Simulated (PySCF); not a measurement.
# B2PLYP/STO-3G run of [BH4]− (borohydride)

Aim: the energy change on altering one bond length of [BH4]− (borohydride) at B2PLYP/STO-3G, from 2 runs. 

The calculation is run with PySCF 2.14.0.

10 further runs of the same task are left out: 1 that didn't finish, 9 set aside as unsound or not needed.

## 1. The system as given

The species is [BH4]− (5 atoms), meant as a singlet with charge -1. As SMILES, `[BH4-]`. The shape is that of a GFN2-xTB optimisation.

Bond lengths: B1–H2 1.228 Å, B1–H3 1.229 Å, B1–H4 1.229 Å, B1–H5 1.229 Å. Angles: H2–B1–H3 109.5°, H2–B1–H4 109.5°, H2–B1–H5 109.5°, H3–B1–H4 109.5°, H3–B1–H5 109.4°, H4–B1–H5 109.5°.

## 2. The energy at B2PLYP/STO-3G

run.py reads:

```python
from pyscf import gto, dft, mp

mol = gto.M(
    atom='''
B      0.000189     0.000321    -0.000208
H      1.291930     1.884076     0.411374
H      1.372584    -1.867975    -0.126744
H     -1.134610     0.263995    -2.009459
H     -1.530092    -0.280398     1.725036
''',
    verbose=4,
    max_memory=1860,
    charge=-1,
    unit='bohr',
    basis='sto-3g',
)

mf = dft.RKS(mol)
mf.xc = '0.53*HF + 0.47*B88, 0.73*LYP'
mf.grids.level = 5
mf.conv_tol = 1e-10
mf.kernel()
if not mf.converged:
    mf = mf.newton().run(mf.mo_coeff, mf.mo_occ)

pt = mp.MP2(mf, frozen=1).run()
etot = mf.e_tot + 0.27 * pt.e_corr
print('PT2 part  %.8f' % (0.27 * pt.e_corr))
print('Final energy', etot)
```

On the command line:

```bash
OMP_NUM_THREADS=1 python run.py
```

Log:

```text
PySCF version 2.14.0

[INPUT] num. atoms = 5
[INPUT] num. electrons = 10
[INPUT] charge = -1
[INPUT] spin (= nelec alpha-beta = 2S) = 0
[INPUT] symmetry False subgroup None
[INPUT] Mole.unit = bohr
[INPUT] Symbol           X                Y                Z      unit          X                Y                Z       unit  Magmom
[INPUT]  1 B      0.000100014493   0.000169865885  -0.000110068860 AA    0.000189000000   0.000321000000  -0.000208000000 Bohr   0.0
[INPUT]  2 H      0.683659914104   0.997010082841   0.217689745965 AA    1.291930000000   1.884076000000   0.411374000000 Bohr   0.0
[INPUT]  3 H      0.726340172873  -0.988489800568  -0.067070036421 AA    1.372584000000  -1.867975000000  -0.126744000000 Bohr   0.0
[INPUT]  4 H     -0.600409755282   0.139700137797  -1.063359909078 AA   -1.134610000000   0.263995000000  -2.009459000000 Bohr   0.0
[INPUT]  5 H     -0.809689817011  -0.148380231588   0.912849739217 AA   -1.530092000000  -0.280398000000   1.725036000000 Bohr   0.0

nuclear repulsion = 10.1953375030661
number of shells = 7
number of NR pGTOs = 27
number of NR cGTOs = 9
basis = sto-3g
ecp = {}

******** <class 'pyscf.dft.rks.RKS'> ********
method = RKS
initial guess = minao
damping factor = 0
level_shift factor = 0
DIIS = <class 'pyscf.scf.diis.CDIIS'>
diis_start_cycle = 1
diis_space = 8
diis_damp = 0
SCF conv_tol = 1e-10
SCF conv_tol_grad = None
SCF max_cycles = 50
direct_scf = True
direct_scf_tol = 1e-13
XC library pyscf.dft.libxc version 7.0.0
    S. Lehtola, C. Steigemann, M. J.T. Oliveira, and M. A.L. Marques.,  SoftwareX 7, 1–5 (2018)
XC functionals = 0.53*HF + 0.47*B88, 0.73*LYP
    A. D. Becke.,  Phys. Rev. A 38, 3098 (1988)
    C. Lee, W. Yang, and R. G. Parr.,  Phys. Rev. B 37, 785 (1988)
    B. Miehlich, A. Savin, H. Stoll, and H. Preuss.,  Chem. Phys. Lett. 157, 200 (1989)
radial grids:
    Treutler-Ahlrichs [JCP 102, 346 (1995); DOI:10.1063/1.469408] (M4) radial grids

becke partition: Becke, JCP 88, 2547 (1988); DOI:10.1063/1.454033
pruning grids: <function nwchem_prune>
grids dens level: 5
symmetrized grids: False
atomic radii adjust function: <function treutler_atomic_radii_adjust>
small_rho_cutoff = 0
Set gradient conv threshold to 1e-05
Initial guess from minao.
tot grids = 137320
init E= -26.4655600875149
  HOMO = -0.312800122893978  LUMO = 0.47011479415926  gap/eV = 21.30420
cycle= 1 E= -26.7207387550642  delta_E= -0.255  |g|= 0.193  |ddm|= 2.04
  HOMO = 0.0250287185626914  LUMO = 0.940708133947642  gap/eV = 24.91691
cycle= 2 E= -26.7325048472253  delta_E= -0.0118  |g|= 0.0637  |ddm|= 0.369
  HOMO = 0.00531933574979693  LUMO = 0.909669300855109  gap/eV = 24.60862
cycle= 3 E= -26.7340373134562  delta_E= -0.00153  |g|= 0.00632  |ddm|= 0.101
  HOMO = 0.00613881869562552  LUMO = 0.911410804336833  gap/eV = 24.63371
cycle= 4 E= -26.7340528888818  delta_E= -1.56e-05  |g|= 0.000107  |ddm|= 0.011
  HOMO = 0.00617640156283001  LUMO = 0.911441889582765  gap/eV = 24.63353
cycle= 5 E= -26.7340528922957  delta_E= -3.41e-09  |g|= 4.35e-07  |ddm|= 0.000152
  HOMO = 0.00617587140210906  LUMO = 0.911441945041949  gap/eV = 24.63354
cycle= 6 E= -26.7340528922958  delta_E= -1.07e-13  |g|= 1.23e-08  |ddm|= 7.6e-07
  HOMO = 0.00617587937631064  LUMO = 0.911441944571829  gap/eV = 24.63354
Extra cycle  E= -26.7340528922958  delta_E= -7.11e-15  |g|= 3.07e-09  |ddm|= 2.59e-08
converged SCF energy = -26.7340528922958

******** <class 'pyscf.mp.mp2.RMP2'> ********
nocc = 4, nmo = 8
frozen orbitals 1
E(RMP2) = -26.7928949440977  E_corr = -0.0588420518018804
E(SCS-RMP2) = -26.8033069942964  E_corr = -0.0692541020005506
E_corr(same-spin) = -0.00156503095581445
E_corr(oppo-spin) = -0.0572770208460659
PT2 part  -0.01588735
Final energy -26.74994024628235
```

Wall time 1.5 s (1 thread of Arm Neoverse V1, shared host); peak memory 0.16 GiB.

## 3. The distorted shape

job.py reads:

```python
from pyscf import gto, dft, mp

mol = gto.M(
    atom='''
B     -1.033213    -1.506696    -0.329478
H      1.291930     1.884076     0.411374
H      0.339181    -3.374992    -0.456014
H     -2.168013    -1.243022    -2.338729
H     -2.563495    -1.787414     1.395767
''',
    spin=0,
    verbose=3,
    max_memory=1860,
    basis='sto-3g',
    unit='bohr',
    charge=-1,
)

mf = dft.RKS(mol)
mf.xc = '0.53*HF + 0.47*B88, 0.73*LYP'
mf.grids.level = 5
mf.conv_tol = 1e-10
mf.kernel()
if not mf.converged:
    mf = mf.newton().run(mf.mo_coeff, mf.mo_occ)

pt = mp.MP2(mf, frozen=1).run()
etot = mf.e_tot + 0.27 * pt.e_corr
print('PT2 part  %.8f' % (0.27 * pt.e_corr))
print('E(%s) = %.9f' % ('B2PLYP', etot))
```

On the command line:

```bash
OMP_NUM_THREADS=1 python job.py
```

Log:

```text
converged SCF energy = -26.5679040529561
E(RMP2) = -26.6650247577646  E_corr = -0.097120704808499
E(SCS-RMP2) = -26.6812903538628  E_corr = -0.113386300906754
PT2 part  -0.02622259
E(B2PLYP) = -26.594126643
```

Run time: 1.5 s. Hardware: 1 thread of Arm Neoverse V1, shared host; peak memory 0.16 GiB.

## 4. Results

At B2PLYP/STO-3G, 1 core orbital frozen:

| quantity | value |
| --- | --- |
| first shape: total energy | -26.74994 Eh |
| first shape: HOMO energy (SCF part's orbitals) | 0.17 eV |
| first shape: LUMO energy (SCF part's orbitals) | 24.80 eV |
| first shape: HOMO–LUMO gap (to an unbound level, set by the basis) | 24.63 eV |
| distorted shape: total energy | -26.59413 Eh |
| distorted shape: HOMO energy (SCF part's orbitals) | 3.34 eV |
| distorted shape: LUMO energy (SCF part's orbitals) | 12.82 eV |
| distorted shape: HOMO–LUMO gap (to an unbound level, set by the basis) | 9.48 eV |
| energy change with the B1–H2 bond stretched from 1.228 to 2.211 Å | 4.240 eV |

In words: With the B1–H2 bond stretched from 1.228 to 2.211 Å the energy rises by 4.24 eV (98 kcal/mol). The first shape isn't relaxed at this level, so the change isn't measured from a minimum. The minimal basis adds a large error of its own. The HOMO (first shape) lies at positive energy, 0.17 eV; only total energies tell whether the electron is bound. The HOMO (distorted shape) lies at positive energy, 3.34 eV; only total energies tell whether the electron is bound.
